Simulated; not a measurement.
**HO+ (singlet): wave-function methods side by side at distance O1–H2 = 1.926 Å, aug-cc-pVTZ**

Aim: climb from Hartree-Fock through coupled cluster and multireference methods for HO+ (singlet) at one geometry and basis, and see what each rung misses.

Computed with an electronic-structure code, Gaussian basis. Level: aug-cc-pVTZ, core rule «outside noble gas», up to 1 orbitals frozen.

Plan: UHF; CCSD(T) on RHF; CCSD(T) on UHF; BCCD(T) on RHF; CISD; CCSDT(Q) on RHF; CCSDT(Q) on UHF; CCSDTQ on RHF; CASSCF and MRCISD+Q, 2 electrons in 2 orbitals; CASSCF and NEVPT2, 2 electrons in 2 orbitals; CASSCF and MRCISD+Q, 6 electrons in 5 orbitals; CASSCF and NEVPT2, 6 electrons in 5 orbitals; Full CI; Full CI in the symmetry of the determinant.

2 further runs of the same task are left out: 2 for a known fault of the program.

## Step 1: The system

The geometry derives from a PBE0/def2-TZVP stationary point (not a proven minimum). One bond is set to the value named and the two fragments are kept rigid.

2 atoms, charge 1, spin multiplicity 1.

Atoms are counted from 1 here; the program's logs count them from 0.

No contacts short enough for the rule that draws bonds.

In the tables R marks a restricted determinant and U an unrestricted one; 'pair' is the active space of 2 electrons in 2 orbitals; 'valence' is the active space of 6 electrons in 5 orbitals; energies count from the table's Hartree-Fock row.

## Step 2: UHF

The input, in.yaml:

```yaml
crystal:
  periodic: [false, false, false]
  atoms:
    - {symbol: O, position_ang: [0.000000, 0.000000, 0.000000]}
    - {symbol: H, position_ang: [0.000000, 0.000000, 1.926000]}
basis:
  gaussian: {orbitals: aug-cc-pVTZ}
total_charge: 1
magnetization: {spin_polarized: true, initial_magnetization: 0}
hamiltonian: {xc: hf}
output: {orbitals: {seedname: orbitals}}
```

Started as:

```sh
> dft run in.yaml --threads 1 --pin off --events-out ev --progress --plain --max-ram 2764MiB --backend cpu
```

What it wrote:

```text
Functional definition: HF
  name "HF"
  cite "Fock, Z. Phys. 61, 126 (1930) doi:10.1007/BF01340294"
  parent pbe
  exchange = exact_x
  correlation = 0
335 factors; their error is unknown
mean field evaluation 1: about -2032.0469 eV, gradient 2.2e1 eV
mean field evaluation 2: about -2033.5843 eV, gradient 9.9e0 eV
mean field evaluation 4: about -2033.8710 eV, gradient 3.4e-1 eV
mean field evaluation 8: about -2033.8749 eV, gradient 9.3e-4 eV
mean field evaluation 16: about -2035.9735 eV, gradient 3.6e0 eV
mean field evaluation 32: about -2035.2846 eV, gradient 2.5e-1 eV
mean field evaluation 64: about -2036.4454 eV, gradient 5.7e-1 eV
mean field evaluation 96: about -2030.5389 eV, gradient 6.0e0 eV
mean field evaluation 128: about -2034.5687 eV, gradient 5.5e-1 eV
mean field evaluation 160: about -2035.2932 eV, gradient 1.0e-1 eV
mean field evaluation 192: about -2036.4499 eV, gradient 1.6e0 eV
mean field -2036.48539294 eV, -74.8394578110 hartree, gradient 1.4e-5 eV, S^2 1.214730; 6 other end points of the search recorded, 0 dependent functions left out
reference -2036.48539294 eV, -74.8394578110 hartree; 4, 4 occupied and 65, 65 virtual orbitals, 335 factors
Total energy: -2036.48539294 eV, -74.8394578110 hartree
```

Wall time 0.7 s (1 thread of AMD EPYC 7R13, shared host).

From the report: ⟨S²⟩ of the determinant 1.215 (pure singlet: 0.00). The determinant is far from a pure spin state, so its energy mixes those of several spin states (harmless only where they are near-degenerate, as at dissociation).

The unrestricted solution breaks the spin symmetry, so the restricted determinant is unstable here.

## Step 3: CCSD(T) on RHF

Edit in.yaml of step 2 so:

```diff
@@ -8,4 +8,3 @@
 total_charge: 1
-magnetization: {spin_polarized: true, initial_magnetization: 0}
-hamiltonian: {xc: hf}
-output: {orbitals: {seedname: orbitals}}
+magnetization: {spin_polarized: false}
+correlation: {method: ccsd_t, electrons: outside_noble_gas}
```

The command is unchanged.

What it wrote (excerpt; [...] marks lines left out):

```text
Functional definition: HF
  name "HF"
  cite "Fock, Z. Phys. 61, 126 (1930) doi:10.1007/BF01340294"
  parent pbe
[...]
405 factors; integrals over basis functions are off by at most 1.1e-3 eV
[...]
mean field -2033.87497256 eV, -74.7435266318 hartree, gradient 5.6e-6 eV, S^2 0.000000; 3 other end points of the search recorded, 0 dependent functions left out; unrestricted orbitals would lower it
determinant -2033.87497256 eV, -74.7435266318 hartree, with singles and doubles -2039.61621610 eV, -74.9545134401 hartree
determinant -2031.69661141 eV, -74.6634733358 hartree, with singles and doubles -2037.64092910 eV, -74.8819229817 hartree
unrestricted determinant -2036.48546437 eV, -74.8394604363 hartree, S^2 1.2147
1 core orbitals not correlated: weight in the atoms' cores, before any rotation towards them, 1.000 or more for the frozen orbitals, at most 0.000 for the correlated occupied ones
reference -2033.87497256 eV, -74.7435266318 hartree; 3, 3 occupied and 65, 65 virtual orbitals, 405 factors
second order -4.87895476 eV of doubles, -0.00000000 eV of singles
cycle   1  -5.64499331 eV  change   -4.7e-1 eV  update   3.1e-2
[...]
cycle  15  -5.75374756 eV  change    7.3e-6 eV  update   6.0e-6
perturbative correction -0.34286921 eV, -0.0126002111 hartree
Total energy: -2039.97158933 eV, -74.9675731657 hartree
```

It took 1 s on 1 thread of AMD EPYC 7R13, shared host.

From the report: correlation -6.0966 eV; T1 0.031; largest double amplitude 0.30.

## Step 4: CCSD(T) on UHF

Edit in.yaml of step 3 so:

```diff
@@ -8,3 +8,3 @@
 total_charge: 1
-magnetization: {spin_polarized: false}
+magnetization: {spin_polarized: true, initial_magnetization: 0}
 correlation: {method: ccsd_t, electrons: outside_noble_gas}
```

The command is unchanged.

What it wrote (excerpt; [...] marks lines left out):

```text
Functional definition: HF
  name "HF"
  cite "Fock, Z. Phys. 61, 126 (1930) doi:10.1007/BF01340294"
  parent pbe
[...]
405 factors; integrals over basis functions are off by at most 1.1e-3 eV
[...]
mean field -2036.48546437 eV, -74.8394604363 hartree, gradient 4.0e-6 eV, S^2 1.214739; 22 other end points of the search recorded, 0 dependent functions left out
determinant -2036.48546437 eV, -74.8394604363 hartree, with singles and doubles -2041.48453584 eV, -75.0231729242 hartree
determinant -2035.29380689 eV, -74.7956678315 hartree, with singles and doubles -2039.97509107 eV, -74.9677018520 hartree
determinant -2034.57036932 eV, -74.7690819911 hartree, with singles and doubles -2038.01245619 eV, -74.8955763505 hartree
determinant -2036.46364236 eV, -74.8386584921 hartree, with singles and doubles -2041.47057601 eV, -75.0226599098 hartree
[...]
determinant -2033.87497256 eV, -74.7435266318 hartree, with singles and doubles -2039.51911153 eV, -74.9509449130 hartree
determinant -2033.87496797 eV, -74.7435264628 hartree, with singles and doubles -2039.51920364 eV, -74.9509482980 hartree
[...]
1 core orbitals not correlated: weight in the atoms' cores, before any rotation towards them, 1.000 or more for the frozen orbitals, at most 0.000 for the correlated occupied ones
reference -2036.46364236 eV, -74.8386584921 hartree; 3, 3 occupied and 65, 65 virtual orbitals, 405 factors
second order -4.25267024 eV of doubles, -0.00000000 eV of singles
cycle   1  -5.20203252 eV  change   -9.9e-7 eV  update   3.2e-6
[...]
cycle   7  -5.20204424 eV  change   -2.4e-6 eV  update   3.4e-7
perturbative correction -0.48108276 eV, -0.0176794653 hartree
WARN: the results are in doubt because among natural orbitals full CI differs from the method by +1.945 eV
Total energy: -2042.14676936 eV, -75.0475095570 hartree
In doubt: among natural orbitals full CI differs from the method by +1.945 eV
```

Wall time 15 s (1 thread of AMD EPYC 7R13, shared host); peak memory 0.27 GiB.

From the report: ⟨S²⟩ of the determinant 1.009 (pure singlet: 0.00); correlation -5.6831 eV; T1 0.040; largest double amplitude 0.29. The determinant is far from a pure spin state, so its energy mixes those of several spin states (harmless only where they are near-degenerate, as at dissociation). Mind the lines of doubt at the end of the log.

## Step 5: BCCD(T) on RHF

Edit in.yaml of step 4 so:

```diff
@@ -8,3 +8,3 @@
 total_charge: 1
-magnetization: {spin_polarized: true, initial_magnetization: 0}
-correlation: {method: ccsd_t, electrons: outside_noble_gas}
+magnetization: {spin_polarized: false}
+correlation: {method: bccd_t, electrons: outside_noble_gas}
```

The command is unchanged.

What it wrote (excerpt; [...] marks lines left out):

```text
Functional definition: HF
  name "HF"
  cite "Fock, Z. Phys. 61, 126 (1930) doi:10.1007/BF01340294"
  parent pbe
[...]
405 factors; integrals over basis functions are off by at most 1.1e-3 eV
[...]
mean field -2033.87497256 eV, -74.7435266318 hartree, gradient 5.6e-6 eV, S^2 0.000000; 3 other end points of the search recorded, 0 dependent functions left out; unrestricted orbitals would lower it
determinant -2033.87497256 eV, -74.7435266318 hartree, with singles and doubles -2039.61621610 eV, -74.9545134401 hartree
determinant -2031.69661141 eV, -74.6634733358 hartree, with singles and doubles -2037.64092910 eV, -74.8819229817 hartree
unrestricted determinant -2036.48546437 eV, -74.8394604363 hartree, S^2 1.2147
1 core orbitals not correlated: weight in the atoms' cores, before any rotation towards them, 1.000 or more for the frozen orbitals, at most 0.000 for the correlated occupied ones
reference -2033.87497256 eV, -74.7435266318 hartree; 3, 3 occupied and 65, 65 virtual orbitals, 405 factors
second order -4.87895476 eV of doubles, -0.00000000 eV of singles
cycle   1  -5.63693235 eV  change   -4.6e-1 eV  update   3.2e-2
[...]
cycle  16  -5.74958218 eV  change    7.2e-6 eV  update   1.8e-6
perturbative correction -0.34798056 eV, -0.0127880496 hartree
Total energy: -2039.97253530 eV, -74.9676079291 hartree
```

It took 1.5 s on 1 thread of AMD EPYC 7R13, shared host.

From the report: correlation -6.0976 eV; largest double amplitude 0.31.

## Step 6: CISD

Edit in.yaml of step 5 so:

```diff
@@ -8,3 +8,2 @@
 total_charge: 1
-magnetization: {spin_polarized: false}
-correlation: {method: bccd_t, electrons: outside_noble_gas}
+correlation: {active_space: {ras: {orbitals: [3, 0, 65], electrons: 6, max_holes: 2, max_particles: 2}, fixed_orbitals: true}}
```

Same command.

What it wrote:

```text
Functional definition: HF
  name "HF"
  cite "Fock, Z. Phys. 61, 126 (1930) doi:10.1007/BF01340294"
  parent pbe
  exchange = exact_x
  correlation = 0
405 factors; integrals over basis functions are off by at most 1.1e-3 eV
mean field evaluation 1: about -2032.0515 eV, gradient 3.1e1 eV
mean field evaluation 2: about -2032.0510 eV, gradient 3.1e1 eV
mean field evaluation 4: about -2033.8640 eV, gradient 1.3e0 eV
mean field evaluation 8: about -2033.8750 eV, gradient 8.7e-5 eV
mean field evaluation 16: about -2033.8750 eV, gradient 4.8e-5 eV
mean field -2033.87497256 eV, -74.7435266318 hartree, gradient 5.6e-6 eV, S^2 0.000000; 2 other end points of the search recorded, 0 dependent functions left out
reference -2033.87497256 eV, -74.7435266318 hartree; 4, 4 occupied and 65, 65 virtual orbitals, 405 factors
state -2039.31823182 eV, -74.9435627199 hartree
Total energy: -2039.31823182 eV, -74.9435627199 hartree
```

It took 2.6 s on 1 thread of AMD EPYC 7R13, shared host.

From the report: 13,832 determinants.

## Step 7: CCSDT(Q) on RHF

Edit in.yaml of step 6 so:

```diff
@@ -8,2 +8,3 @@
 total_charge: 1
-correlation: {active_space: {ras: {orbitals: [3, 0, 65], electrons: 6, max_holes: 2, max_particles: 2}, fixed_orbitals: true}}
+magnetization: {spin_polarized: false}
+correlation: {method: ccsdt_q, electrons: outside_noble_gas}
```

Launched as before.

What it wrote (excerpt; [...] marks lines left out):

```text
Functional definition: HF
  name "HF"
  cite "Fock, Z. Phys. 61, 126 (1930) doi:10.1007/BF01340294"
  parent pbe
[...]
771 factors; integrals over basis functions are off by at most 2.0e-7 eV
[...]
mean field -2033.87497249 eV, -74.7435266289 hartree, gradient 5.6e-6 eV, S^2 0.000000; 3 other end points of the search recorded, 0 dependent functions left out; unrestricted orbitals would lower it
determinant -2033.87497249 eV, -74.7435266289 hartree, with singles and doubles -2039.61623335 eV, -74.9545140739 hartree
determinant -2031.69661147 eV, -74.6634733382 hartree, with singles and doubles -2037.64094819 eV, -74.8819236833 hartree
unrestricted determinant -2036.48546449 eV, -74.8394604406 hartree, S^2 1.2147
1 core orbitals not correlated: weight in the atoms' cores, before any rotation towards them, 1.000 or more for the frozen orbitals, at most 0.000 for the correlated occupied ones
reference -2033.87497249 eV, -74.7435266289 hartree; 3, 3 occupied and 65, 65 virtual orbitals, 771 factors
second order -4.87897563 eV of doubles, -0.00000000 eV of singles
cycle   1  -5.23420092 eV  change   -3.6e-1 eV  update   8.7e-2
[...]
cycle  32  -6.38321151 eV  change   -2.4e-8 eV  update   8.7e-8
perturbative correction -0.05284015 eV, -0.0019418398 hartree
WARN: these amplitudes may be one of several solutions (largest doubles amplitude 0.90, level shift 0.00 eV)
Total energy: -2040.31102415 eV, -74.9800471651 hartree
```

Wall time 23 s (1 thread of AMD EPYC 7R13, shared host); peak memory 0.39 GiB.

From the report: correlation -6.4361 eV; T1 0.038; largest double amplitude 0.90. The report flags that the cluster equations may have other roots.

## Step 8: CCSDT(Q) on UHF

Edit in.yaml of step 7 so:

```diff
@@ -8,3 +8,3 @@
 total_charge: 1
-magnetization: {spin_polarized: false}
+magnetization: {spin_polarized: true, initial_magnetization: 0}
 correlation: {method: ccsdt_q, electrons: outside_noble_gas}
```

Started as:

```sh
> dft run in.yaml --threads 5 --pin off --events-out ev --progress --plain --max-ram 82944MiB --backend cuda --devices 0, --max-vram 75GiB
```

What it wrote (excerpt; [...] marks lines left out):

```text
Functional definition: HF
  name "HF"
  cite "Fock, Z. Phys. 61, 126 (1930) doi:10.1007/BF01340294"
  parent pbe
[...]
771 factors; integrals over basis functions are off by at most 2.0e-7 eV
[...]
mean field -2036.48546449 eV, -74.8394604406 hartree, gradient 3.8e-6 eV, S^2 1.214739; 22 other end points of the search recorded, 0 dependent functions left out
determinant -2036.48546449 eV, -74.8394604406 hartree, with singles and doubles -2041.48454129 eV, -75.0231731245 hartree
determinant -2035.29380710 eV, -74.7956678393 hartree, with singles and doubles -2039.97509790 eV, -74.9677021031 hartree
determinant -2034.57036934 eV, -74.7690819918 hartree, with singles and doubles -2038.01247059 eV, -74.8955768799 hartree
determinant -2036.46364243 eV, -74.8386584947 hartree, with singles and doubles -2041.47058345 eV, -75.0226601833 hartree
[...]
determinant -2036.46364243 eV, -74.8386584947 hartree, with singles and doubles -2041.66567552 eV, -75.0298296846 hartree
determinant -2033.87497249 eV, -74.7435266289 hartree, with singles and doubles -2039.51912139 eV, -74.9509452754 hartree
determinant -2033.87496789 eV, -74.7435264600 hartree, with singles and doubles -2039.51921377 eV, -74.9509486704 hartree
1 core orbitals not correlated: weight in the atoms' cores, before any rotation towards them, 1.000 or more for the frozen orbitals, at most 0.000 for the correlated occupied ones
reference -2036.46364243 eV, -74.8386584947 hartree; 3, 3 occupied and 65, 65 virtual orbitals, 771 factors
second order -4.25268538 eV of doubles, -0.00000000 eV of singles
cycle   1  -4.56858608 eV  change   -3.2e-1 eV  update   8.4e-2
[...]
cycle  27  -6.20168582 eV  change   -4.6e-7 eV  update   2.3e-7
perturbative correction -0.05466591 eV, -0.0020089352 hartree
WARN: the results are in doubt because among natural orbitals full CI differs from the method by +2.807 eV
Total energy: -2042.71999416 eV, -75.0685751802 hartree
In doubt: among natural orbitals full CI differs from the method by +2.807 eV
```

Wall time 4.9 s (1 × H100 with 5 threads of AMD EPYC 7R13, shared host); peak host memory 0.86 GiB.

From the report: ⟨S²⟩ of the determinant 1.009 (pure singlet: 0.00); correlation -6.2564 eV; T1 0.052; largest double amplitude 0.84. The determinant is far from a pure spin state, so its energy mixes those of several spin states (harmless only where they are near-degenerate, as at dissociation). Mind the lines of doubt at the end of the log.

## Step 9: CCSDTQ on RHF

Edit in.yaml of step 8 so:

```diff
@@ -8,3 +8,3 @@
 total_charge: 1
-magnetization: {spin_polarized: true, initial_magnetization: 0}
-correlation: {method: ccsdt_q, electrons: outside_noble_gas}
+magnetization: {spin_polarized: false}
+correlation: {method: ccsdtq, electrons: outside_noble_gas}
```

Same command.

What it wrote (excerpt; [...] marks lines left out):

```text
Functional definition: HF
  name "HF"
  cite "Fock, Z. Phys. 61, 126 (1930) doi:10.1007/BF01340294"
  parent pbe
[...]
771 factors; integrals over basis functions are off by at most 2.0e-7 eV
[...]
mean field -2033.87497249 eV, -74.7435266289 hartree, gradient 5.6e-6 eV, S^2 0.000000; 3 other end points of the search recorded, 0 dependent functions left out; unrestricted orbitals would lower it
[...]
determinant -2033.87497249 eV, -74.7435266289 hartree, with singles and doubles -2039.61623290 eV, -74.9545140577 hartree
determinant -2031.69661147 eV, -74.6634733382 hartree, with singles and doubles -2037.64093561 eV, -74.8819232211 hartree
unrestricted determinant -2036.48546449 eV, -74.8394604406 hartree, S^2 1.2147
1 core orbitals not correlated: weight in the atoms' cores, before any rotation towards them, 1.000 or more for the frozen orbitals, at most 0.000 for the correlated occupied ones
reference -2033.87497249 eV, -74.7435266289 hartree; 3, 3 occupied and 65, 65 virtual orbitals, 771 factors
second order -4.87897563 eV of doubles, -0.00000000 eV of singles
cycle   1  -5.23420290 eV  change   -3.6e-1 eV  update   8.7e-2
[...]
cycle  12  -6.41987827 eV  change   -7.7e-8 eV  update   1.1e-7
WARN: these amplitudes may be one of several solutions (largest doubles amplitude 0.94, level shift 0.00 eV)
Total energy: -2040.29485075 eV, -74.9794528037 hartree
```

Wall time 22 s (1 × H100 with 5 threads of AMD EPYC 7R13, shared host); peak host memory 2 GiB.

From the report: correlation -6.4199 eV; T1 0.039; largest double amplitude 0.94. The report flags that the cluster equations may have other roots.

## Step 10: CASSCF and MRCISD+Q, 2 electrons in 2 orbitals

Edit in.yaml of step 9 so:

```diff
@@ -8,3 +8,2 @@
 total_charge: 1
-magnetization: {spin_polarized: false}
-correlation: {method: ccsdtq, electrons: outside_noble_gas}
+correlation: {method: fic_mrcisd_q, electrons: outside_noble_gas, active_space: {window: {electrons: 2, orbitals: 2}}}
```

Launched as before.

What it wrote (excerpt; [...] marks lines left out):

```text
Functional definition: HF
  name "HF"
  cite "Fock, Z. Phys. 61, 126 (1930) doi:10.1007/BF01340294"
  parent pbe
[...]
405 factors; integrals over basis functions are off by at most 1.1e-3 eV
[...]
mean field -2033.87497256 eV, -74.7435266318 hartree, gradient 5.6e-6 eV, S^2 0.000000; 2 other end points of the search recorded, 0 dependent functions left out; unrestricted orbitals would lower it
reference -2033.87497256 eV, -74.7435266318 hartree; 4, 4 occupied and 65, 65 virtual orbitals, 405 factors
state -2035.04958955 eV, -74.7866930097 hartree
contracted CI cycle   1: correlation 0.00000000 eV, 0.0000000000 hartree, residual 2.77e1 eV
contracted CI cycle   2: correlation -4.76532171 eV, -0.1751223427 hartree, residual 3.69e0 eV
contracted CI cycle   3: correlation -4.90144212 eV, -0.1801246758 hartree, residual 1.38e0 eV
[...]
contracted CI cycle   8: correlation -4.73601819 eV, -0.1740454584 hartree, residual 2.07e-1 eV
contracted CI cycle   9: correlation -4.73711474 eV, -0.1740857557 hartree, residual 1.77e-1 eV
contracted CI cycle  10: correlation -4.73756892 eV, -0.1741024466 hartree, residual 8.61e-2 eV
contracted CI cycle  11: correlation -4.73765985 eV, -0.1741057881 hartree, residual 3.43e-2 eV
contracted CI cycle  12: correlation -4.73767248 eV, -0.1741062523 hartree, residual 1.17e-2 eV
contracted CI cycle  13: correlation -4.73767400 eV, -0.1741063084 hartree, residual 4.32e-3 eV
contracted CI cycle  14: correlation -4.73767420 eV, -0.1741063157 hartree, residual 1.51e-3 eV
contracted CI cycle  15: correlation -4.73767423 eV, -0.1741063165 hartree, residual 5.10e-4 eV
state -2034.74618873 eV, -74.7755432354 hartree; corrected -2040.00372439 eV, -74.9687541072 hartree
state -2035.04958955 eV, -74.7866930097 hartree; corrected -2040.27139209 eV, -74.9785907137 hartree
[...]
Total energy: -2040.27139209 eV, -74.9785907137 hartree
```

Wall time 1.6 s (1 × H100 with 5 threads of AMD EPYC 7R13, shared host); peak host memory 0.83 GiB.

From the report: 2 determinants; active occupations 1.00, 1.00.

## Step 11: CASSCF and NEVPT2, 2 electrons in 2 orbitals

Edit in.yaml of step 10 so:

```diff
@@ -8,2 +8,2 @@
 total_charge: 1
-correlation: {method: fic_mrcisd_q, electrons: outside_noble_gas, active_space: {window: {electrons: 2, orbitals: 2}}}
+correlation: {method: sc_nevpt2, electrons: outside_noble_gas, active_space: {window: {electrons: 2, orbitals: 2}}}
```

Same command.

What it wrote (excerpt; [...] marks lines left out):

```text
Functional definition: HF
  name "HF"
  cite "Fock, Z. Phys. 61, 126 (1930) doi:10.1007/BF01340294"
  parent pbe
[...]
405 factors; integrals over basis functions are off by at most 1.1e-3 eV
[...]
mean field -2033.87497256 eV, -74.7435266318 hartree, gradient 5.6e-6 eV, S^2 0.000000; 2 other end points of the search recorded, 0 dependent functions left out; unrestricted orbitals would lower it
reference -2033.87497256 eV, -74.7435266318 hartree; 4, 4 occupied and 65, 65 virtual orbitals, 405 factors
state -2035.04958955 eV, -74.7866930097 hartree
state -2035.04958955 eV, -74.7866930097 hartree; corrected -2039.73409561 eV, -74.9588454324 hartree
state -2034.74618873 eV, -74.7755432354 hartree
state -2034.74618873 eV, -74.7755432354 hartree; corrected -2038.85607900 eV, -74.9265789170 hartree
state -2035.04958955 eV, -74.7866930097 hartree; corrected -2039.73409561 eV, -74.9588454324 hartree
[...]
Total energy: -2039.73409561 eV, -74.9588454324 hartree
```

Wall time 1.2 s (1 × H100 with 5 threads of AMD EPYC 7R13, shared host); peak host memory 0.8 GiB.

From the report: 2 determinants; active occupations 1.00, 1.00.

[end of part 1 of 2]
